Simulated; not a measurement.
**Ru: computed property card**

Ru:
```xyz
2
Lattice="2.6905 0.0000 0.0000 -1.3453 2.3300 0.0000 0.0000 0.0000 4.2510" Properties=species:S:1:pos:R:3 pbc="T T T"
Ru     0.0000     1.5534     1.0628
Ru     1.3453     0.7767     3.1883
```

Space group P6_3/mmc (No. 194), hcp (Mg type); conventional cell a = b = 2.6905 Å, c = 4.2510 Å, α = β = 90.00°, γ = 120.00°.

Method: DFT-PBEsol with PAW potentials. Geometry: relaxed at this level of theory. Other levels are named where they apply.

### Cell and energy

Volume per atom: 13.32 Å³
Density: 12.60 g/cm³

### Electronic structure

- Electronic character = metallic (no gap)
- Density of states at the Fermi level = 0.79 states/eV per atom (mean over ±0.08 eV)
- Gap with spin–orbit coupling = none (metallic)

### Mechanics

- Bulk modulus (Birch–Murnaghan fit): 347 GPa
- Pressure derivative B′: 4.8
- Elastic constants (relaxed ions, GPa): C11 = 629, C12 = 204, C13 = 189, C33 = 707, C44 = 205
- Mechanical stability: stable (all eigenvalues of C positive)
- Hill bulk and shear moduli: 347 and 216 GPa
- Young's modulus: 537 GPa
- Poisson's ratio: 0.24
- Debye temperature from the elastic constants: 577 K

### Phonons

Highest zone-centre frequency: 263 cm^-1
Zone-centre stability: no imaginary mode at Γ

Measured values beside these (the calculation is for a static lattice, so differences also hold thermal and zero-point effects unless the basis says static lattice):

```tsv
quantity	measured	PBEsol	basis and source
V (Å³/atom)	13.45	13.32	static lattice; 0 K; as given in K. Lejaeghere, V. Van Speybroeck, G. Van Oost et al., Critical reviews in solid state and materials sciences (2013), arXiv:1204.2733
B₀ (GPa)	318	347	static lattice; 0 K; zero-point energy and finite temperature contributions removed; as given in Vázquez-Parga, Fernández-Martínez, Viñes, J. Chem. Theory Comput. (2023), doi:10.1021/acs.jctc.3c00612
C11 (GPa)	563	629	temperature not stated; as given in Michael J. Mehl, Dimitrios A. Papaconstantopoulos, Physical review. B, Condensed matter (1996), arXiv:mtrl-th/9602003
C12 (GPa)	188	204	temperature not stated; as given in Michael J. Mehl, Dimitrios A. Papaconstantopoulos, Physical review. B, Condensed matter (1996), arXiv:mtrl-th/9602003
C13 (GPa)	168	189	temperature not stated; as given in Michael J. Mehl, Dimitrios A. Papaconstantopoulos, Physical review. B, Condensed matter (1996), arXiv:mtrl-th/9602003
C33 (GPa)	624	707	temperature not stated; as given in Michael J. Mehl, Dimitrios A. Papaconstantopoulos, Physical review. B, Condensed matter (1996), arXiv:mtrl-th/9602003
C44 (GPa)	181	205	temperature not stated; as given in Michael J. Mehl, Dimitrios A. Papaconstantopoulos, Physical review. B, Condensed matter (1996), arXiv:mtrl-th/9602003
```

The cell was relaxed with PBEsol under the symmetry of its start. The run is not spin-polarised. As this level gives no gap, shear constants depend on the k-mesh and smearing (Fermi–Dirac, 0.1 eV here). As this level gives no gap, phonon frequencies hold no LO–TO term and depend on the k-mesh and smearing (Fermi–Dirac, 0.1 eV here). Axis ratios of metals converge slowly with the k-mesh, so a and c are less sure than the volume. Scalar-relativistic: spin–orbit coupling is off unless named, which matters more the heavier the elements.

Potentials: the earlier of the program's two PAW sets. The files were generated under PBE; for other functionals the program regenerates the frozen cores, and for LDA and PBEsol the local potential too.
